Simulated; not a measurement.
With PBEsol in a plane-wave PAW code, CdS in the zinc blende structure (F-43m) relaxes to a = 5.824 Å. S has 4 nearest neighbours from 2.52 Å (tetrahedral); Cd has 4 nearest neighbours from 2.52 Å (tetrahedral). Its formation energy from the elements is -0.63 eV/atom, with no fitted shifts.

It is gapped at this level: 1.01 eV (direct). The valence maximum lies at Γ and the conduction minimum at Γ. The screened hybrid HSE06 puts the gap at 2.17 eV. Gap from PBEsol with spin–orbit coupling: 1.00 eV. Electrons at the band edge weigh 0.11 mₑ (isotropic).

An equation-of-state fit gives a bulk modulus of 61.4 GPa. The relaxed-ion elastic constants in GPa are C11 = 74.4, C12 = 55.0, C44 = 26.3. The elastic constants imply a Debye temperature near 220 K. Perturbation theory gives ε∞ = 6.43. Born charges are S -2.17, Cd +2.17 e.

Measured, for comparison: gap (eV) 2.48 [0 K or low temperature; 4 K; as given in arXiv:1206.3780] against 1.01 (1.00 with spin–orbit coupling); HSE06 2.17; a (Å) 5.832 [room temperature; as given in arXiv:1206.3780] against 5.824. The calculation is for a static lattice.

The PBEsol relaxation kept the symmetry of its start. The references are the lowest solids computed at this level, not always the standard phases. Spin–orbit coupling is left out wherever it is not named.

Potentials: the later of the program's two PAW sets.
